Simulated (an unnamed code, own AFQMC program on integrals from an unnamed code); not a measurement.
# SiN (quartet): quantum Monte Carlo beside coupled cluster at distance Si1–N2 = 6.518 Å, 6-31G, part 3 of 3

unnamed code, Gaussian basis, and an in-house AFQMC program on its integrals; all values are calculated; 6-31G, frozen cores.

## (18) CCSD(T) on ROHF

File in.yaml:

```yaml
crystal:
  periodic: [false, false, false]
  atoms:
    - {symbol: Si, position_ang: [0.000000, 0.000000, 0.000000]}
    - {symbol: N, position_ang: [0.000000, 0.000000, 6.518000]}
basis:
  gaussian: {orbitals: 6-31G}
magnetization: {spin_polarized: false, initial_magnetization: 3}
correlation: {method: ccsd_t, electrons: outside_noble_gas, hamiltonian_folder: ham}
```

On the command line:

```
$ dft run in.yaml --threads 1 --pin off --events-out ev --progress --plain --max-ram 24576MiB --backend cuda --devices 0, --max-vram 18GiB
```

What it wrote (excerpt; [...] marks lines left out):

```text
Functional definition: HF
  name "HF"
  cite "Fock, Z. Phys. 61, 126 (1930) doi:10.1007/BF01340294"
  parent pbe
[...]
272 factors; integrals over basis functions are off by at most 1.5e-4 eV
[...]
mean field -9337.62065599 eV, -343.1512298409 hartree, gradient 1.1e-6 eV, S^2 3.750000; 15 other end points of the search recorded, 0 dependent functions left out
[...]
determinant -9337.62065599 eV, -343.1512298409 hartree, with singles and doubles -9339.73718917 eV, -343.2290110008 hartree
[...]
reference -9332.63387676 eV, -342.9679690845 hartree; 6, 3 occupied and 10, 13 virtual orbitals, 272 factors
second order -7.65244945 eV of doubles, -0.10305272 eV of singles
cycle   1  -8.13990336 eV  change   -1.7e-6 eV  update   1.4e-6
cycle   2  -8.13990149 eV  change    1.9e-6 eV  update   1.2e-6
perturbative correction -1.49612705 eV, -0.0549816549 hartree
WARN: the results are in doubt because among natural orbitals full CI differs from the method by +0.690 eV
Total energy: -9342.26990530 eV, -343.3220866018 hartree
In doubt: among natural orbitals full CI differs from the method by +0.690 eV
```

It took 54 s on 1 × NVIDIA H100 80GB HBM3 with 1 thread of AMD EPYC 7R13 (Zen 3), shared host; peak host memory 1.5 GiB.

From the report: correlation -9.6360 eV; T1 0.363; largest double amplitude 1.70. The program marks this result as in doubt; its last lines say why.

This run also writes the integrals to the folder ham.

## (19) Full CI in the symmetry of the determinant

File in.yaml:

```yaml
crystal:
  periodic: [false, false, false]
  atoms:
    - {symbol: Si, position_ang: [0.000000, 0.000000, 0.000000]}
    - {symbol: N, position_ang: [0.000000, 0.000000, 6.518000]}
basis:
  gaussian: {orbitals: 6-31G, occupation: {up: {"A1": 7, "B1": 3, "B2": 2}, down: {"A1": 7, "B1": 1, "B2": 1}}}
magnetization: {spin_polarized: false, initial_magnetization: 3}
correlation: {method: fci, electrons: outside_noble_gas}
```

Launched as before.

What it wrote (excerpt; [...] marks lines left out):

```text
Functional definition: HF
  name "HF"
  cite "Fock, Z. Phys. 61, 126 (1930) doi:10.1007/BF01340294"
  parent pbe
[...]
420 factors; integrals over basis functions are off by at most 2.9e-8 eV
[...]
mean field -9332.63388052 eV, -342.9679692228 hartree, gradient 1.4e-6 eV, S^2 3.750000; 0 other end points of the search recorded, 0 dependent functions left out
[...]
unrestricted determinant -9338.77099153 eV, -343.1935038925 hartree, S^2 4.7546
6 core orbitals not correlated: weight in the atoms' cores, before any rotation towards them, 1.000 or more for the frozen orbitals, at most 0.000 for the correlated occupied ones
reference -9332.63388052 eV, -342.9679692228 hartree; 6, 3 occupied and 10, 13 virtual orbitals, 420 factors
state -9340.88151286 eV, -343.2710641207 hartree
Total energy: -9340.88151286 eV, -343.2710641207 hartree
```

Run time: 13 s. Hardware: 1 × NVIDIA H100 80GB HBM3 with 1 thread of AMD EPYC 7R13 (Zen 3), shared host; peak host memory 1.5 GiB.

From the report: 1,121,120 determinants, symmetry B2.

## (20) Full CI

File in.yaml:

```yaml
hamiltonian:
  integrals:
    folder: ../ham
correlation: {method: fci}
```

Launched as before.

What it wrote:

```text
Functional definition: HF
  name "HF"
  cite "Fock, Z. Phys. 61, 126 (1930) doi:10.1007/BF01340294"
  parent pbe
  exchange = exact_x
  correlation = 0
reference -9332.63387676 eV, -342.9679690845 hartree; 6, 3 occupied and 10, 13 virtual orbitals, 272 factors
state -9340.88155124 eV, -343.2710655311 hartree
Total energy: -9340.88155124 eV, -343.2710655311 hartree
```

Wall time 30 s (1 × NVIDIA H100 80GB HBM3 with 1 thread of AMD EPYC 7R13 (Zen 3), shared host); peak host memory 1.5 GiB.

From the report: 1,121,120 determinants.

## (21) Phaseless AFQMC, single-determinant trial on ROHF

It reads the integrals that the CCSD(T) run on this determinant wrote.

On the command line:

```
$ afqmc ham --method phaseless --trial hf --walkers 4000 --populations 20 --least-time 40 --time-step 0.005 --steps-per-block 20 --equilibration-blocks 160 --max-blocks 4000 --target-error 0.0018000000000000002 --factor-cut 1e-05 --start spin_pure --seed 9645 --taylor-order 6
```

What it wrote:

```text
orbitals 16  electrons 6 3  factors 62 of 272
reference energy -342.96796908 Eh
CCSD correlation -0.29913561 Eh in 68 cycles, weight of the determinant in the CISD state 0.1337
energy of the start -342.967977 Eh
 block  time / (1/Eh)  mean weight  energy / Eh
     1     0.100  1.0002  -342.987817
     2     0.200  1.0006  -343.003819
     3     0.300  1.0006  -343.016987
     4     0.400  1.0005  -343.028828
     5     0.500  1.0006  -343.037797
     6     0.600  1.0007  -343.048003
     7     0.700  1.0005  -343.055676
     8     0.800  1.0005  -343.064323
     9     0.900  1.0003  -343.070569
    10     1.000  1.0003  -343.075547
    17     1.700  1.0000  -343.104788
    25     2.500  0.9999  -343.119967
    33     3.300  0.9997  -343.134789
    41     4.100  0.9998  -343.132074
    49     4.900  0.9999  -343.157247
    57     5.700  0.9997  -343.149453
    65     6.500  0.9998  -343.140702
    73     7.300  1.0000  -343.160848
    81     8.100  0.9998  -343.151741
    89     8.900  0.9998  -343.151273
    97     9.700  0.9997  -343.144477
   105    10.500  1.0001  -343.144485
   113    11.300  0.9996  -343.148295
   121    12.100  0.9999  -343.141137
   129    12.900  0.9992  -343.135356
   137    13.700  0.9997  -343.139463
   145    14.500  1.0000  -343.136661
   153    15.300  1.0004  -343.148692
   161    16.100  0.9997  -343.149355
   169    16.900  1.0001  -343.155675
   177    17.700  0.9996  -343.147700
   185    18.500  1.0000  -343.149048
   193    19.300  1.0002  -343.144076
   201    20.100  0.9998  -343.145710
   209    20.900  0.9996  -343.141487
   217    21.700  0.9999  -343.150686
   225    22.500  0.9996  -343.142589
   233    23.300  1.0001  -343.138919
   241    24.100  1.0001  -343.136689
   249    24.900  1.0001  -343.129911
   257    25.700  1.0005  -343.144266
   265    26.500  0.9996  -343.136602
   273    27.300  0.9998  -343.138274
   281    28.100  0.9993  -343.141572
   289    28.900  0.9992  -343.136212
   297    29.700  1.0004  -343.157903
   305    30.500  0.9998  -343.139557
   313    31.300  1.0001  -343.145553
   321    32.100  0.9999  -343.131074
   329    32.900  0.9997  -343.133275
   337    33.700  0.9996  -343.131257
   345    34.500  1.0005  -343.128762
error from the spread of 20 populations
energy -343.142414 +/- 0.001800 Eh
```

Energy -9337.3808 ± 0.0490 eV. Caveats: constraint bias not in the error; large difference.

## (22) Phaseless AFQMC, CISD trial on ROHF (settings varied)

It reads the integrals that the CCSD(T) run on this determinant wrote.

On the command line:

```
$ afqmc ham --method phaseless --trial cisd --walkers 80 --populations 1 --least-time 40 --time-step 0.01 --steps-per-block 25 --equilibration-blocks 12 --max-blocks 160 --target-error 0.00144 --factor-cut 1e-05 --start spin_pure --seed 8764 --release-times 0.3,0.6,0.9,1.2 --release-step 0.1 --release-every 4 --taylor-order 6
```

What it wrote:

```text
orbitals 16  electrons 6 3  factors 62 of 272
reference energy -342.96796908 Eh
CCSD correlation -0.29913561 Eh in 68 cycles, weight of the determinant in the CISD state 0.1337
energy of the start -343.267119 Eh
 block  time / (1/Eh)  mean weight  energy / Eh
     1     0.250  0.9996  -343.262787
     2     0.500  0.9986  -343.260381
     3     0.750  1.0020  -343.260745
     4     1.000  0.9999  -343.260768
     5     1.250  0.9999  -343.260644
     6     1.500  1.0006  -343.260115
     7     1.750  1.0023  -343.262756
     8     2.000  0.9995  -343.263065
     9     2.250  1.0008  -343.260912
    10     2.500  0.9999  -343.257321
    13     3.250  1.0018  -343.263593
    17     4.250  1.0009  -343.262894
    21     5.250  1.0007  -343.259090
    25     6.250  1.0007  -343.264522
    29     7.250  0.9987  -343.262126
    33     8.250  0.9982  -343.281785
    37     9.250  0.9990  -343.283946
    41    10.250  1.0018  -343.269821
    45    11.250  0.9974  -343.281523
    49    12.250  1.0019  -343.261004
    53    13.250  0.9986  -343.272452
    57    14.250  1.0005  -343.241011
    61    15.250  1.0002  -343.258425
    65    16.250  0.9981  -343.279871
    69    17.250  1.0013  -343.276480
    73    18.250  0.9983  -343.236467
    77    19.250  0.9982  -343.245308
    81    20.250  1.0008  -343.275697
    85    21.250  0.9993  -343.257039
    89    22.250  1.0007  -343.288390
    93    23.250  1.0016  -343.281181
    97    24.250  1.0002  -343.265681
   101    25.250  1.0022  -343.264619
   105    26.250  0.9960  -343.231436
   109    27.250  0.9988  -343.243775
   113    28.250  1.0023  -343.263432
   117    29.250  1.0011  -343.263834
   121    30.250  1.0002  -343.293710
   125    31.250  1.0009  -343.264144
   129    32.250  0.9945  -343.248004
   133    33.250  0.9897  -343.252501
   137    34.250  0.9970  -343.251812
   141    35.250  1.0033  -343.279708
   145    36.250  0.9923  -343.231347
   149    37.250  0.9996  -343.251247
   153    38.250  1.0073  -343.284713
   157    39.250  0.9982  -343.275540
   161    40.250  1.0013  -343.217183
   165    41.250  0.9979  -343.225030
   169    42.250  1.0009  -343.319580
blocks merged  error / Eh  count
     1  0.001858  160
     2  0.002065  80
     4  0.002557  40
     8  0.002587  20
    16  0.002391  10
released: time / (1/Eh)  energy / Eh  error  mean overlap
  0.30  -343.261735  0.003383  0.9971
  0.60  -343.264107  0.003477  0.9973
  0.90  -343.263031  0.003852  0.9967
  1.20  -343.262824  0.003432  1.0047
energy -343.265444 +/- 0.002587 Eh
```

Energy -9340.7286 ± 0.0704 eV. Caveats: constraint bias not in the error; error above the target; large difference.

## (23) Free-projection AFQMC, CISD trial on ROHF (settings varied)

It reads the integrals that the CCSD(T) run on this determinant wrote.

On the command line:

```
$ afqmc ham --method free --trial cisd --walkers 20 --time-step 0.05 --max-blocks 30 --target-error 0.00144 --factor-cut 1e-05 --seed 5666 --times 0,2,5,8,12 --taylor-order 6
```

What it wrote:

```text
orbitals 16  electrons 6 3  factors 62 of 272
reference energy -342.96796908 Eh
CCSD correlation -0.29913561 Eh in 68 cycles, weight of the determinant in the CISD state 0.1337
repeat  energy at the last time / Eh  error
    10  -343.261842  0.015981
    20  -343.273888  0.012492
    30  -343.274314  0.011726
time / (1/Eh)  energy / Eh  error  mean overlap
  0.00  -343.267624  0.001448  7.3963
  2.00  -343.268645  0.001793  7.2627
  5.00  -343.270947  0.002994  7.5910
  8.00  -343.274736  0.005060  8.2735
 12.00  -343.274314  0.011726  7.7072
energy -343.274314 +/- 0.011726 Eh
```

Energy -9340.9699 ± 0.3191 eV. The run doesn't count as converged. Caveats: remainder of the start not in the error; error above the target; large difference.

## (24) AFQMC on the ladder

The full CI on restricted orbitals is not used as the yardstick for these unrestricted rows.

On the UHF determinant, counted from CCSDTQ (a yardstick, not exact):

| level | energy (eV) | from CCSDTQ (kcal/mol) | statistical error (kcal/mol) |
| --- | --- | --- | --- |
| HF | -9338.7710 | +48.71 |  |
| MP2 | -9339.9271 | +22.05 |  |
| CCSD | -9340.7825 | +2.32 |  |
| CCSD(T) | -9340.8681 | +0.35 |  |
| CCSDT(Q) | -9340.8835 | 0.00 |  |
| CCSDTQ | -9340.8833 | 0.00 |  |
| Phaseless AFQMC, CISD trial, step 0.005, 4000 walkers | -9340.8141 | +1.59 | 0.10 |
| Phaseless AFQMC, single-determinant trial, step 0.005, 4000 walkers | -9340.4664 | +9.61 | 0.26 |
| Phaseless AFQMC, CISD trial, step 0.01, 80 walkers | -9340.8092 | +1.71 | 0.24 |

On the ROHF determinant, counted from full CI in the determinant's symmetry (exact for this spin and basis):

```
                                                              level  energy (eV)  from full CI (kcal/mol)  statistical error (kcal/mol)
                                                                 HF   -9332.6339                  +190.20                                    
                                                                MP2   -9340.3894                   +11.35                                    
                                                               CCSD   -9340.7738                    +2.48                                    
                                                            CCSD(T)   -9342.2699                   -32.02                                    
                                                           CCSDT(Q)   -9340.8371                    +1.02                                    
                                                            full CI   -9340.8815                     0.00                                    
Phaseless AFQMC, single-determinant trial, step 0.005, 4000 walkers   -9337.3808                   +80.73                          1.13
                 Phaseless AFQMC, CISD trial, step 0.01, 80 walkers   -9340.7286                    +3.53                          1.62
```

The functionals' totals stand on their own zeros and serve differences with other points: PBE -9352.479 eV; r2SCAN -9357.008 eV; PBE0 -9353.596 eV; B3LYP -9359.120 eV; wB97M-V -9357.669 eV; B2PLYP -9353.456 eV.

## (25) Outcome

This closing draws on all 3 parts.

| quantity | value |
| --- | --- |
| CCSD(T) on UHF from CCSDTQ | +0.35 kcal/mol |
| Phaseless AFQMC, CISD trial on UHF from CCSDTQ | +1.59 ± 0.10 kcal/mol |
| Phaseless AFQMC, single-determinant trial on UHF from CCSDTQ | +9.61 ± 0.26 kcal/mol |
| CCSD(T) on ROHF from full CI | -32.02 kcal/mol |
| Phaseless AFQMC, single-determinant trial on ROHF from full CI | +80.73 ± 1.13 kcal/mol |

In words: On UHF the phaseless walk with the CISD trial lies +1.59 kcal/mol from CCSDTQ, 16 times its error bar. A single-determinant trial moves the result by +8.02 kcal/mol. Error bars are statistical and leave out the constraint, the time step and what remains of the start.
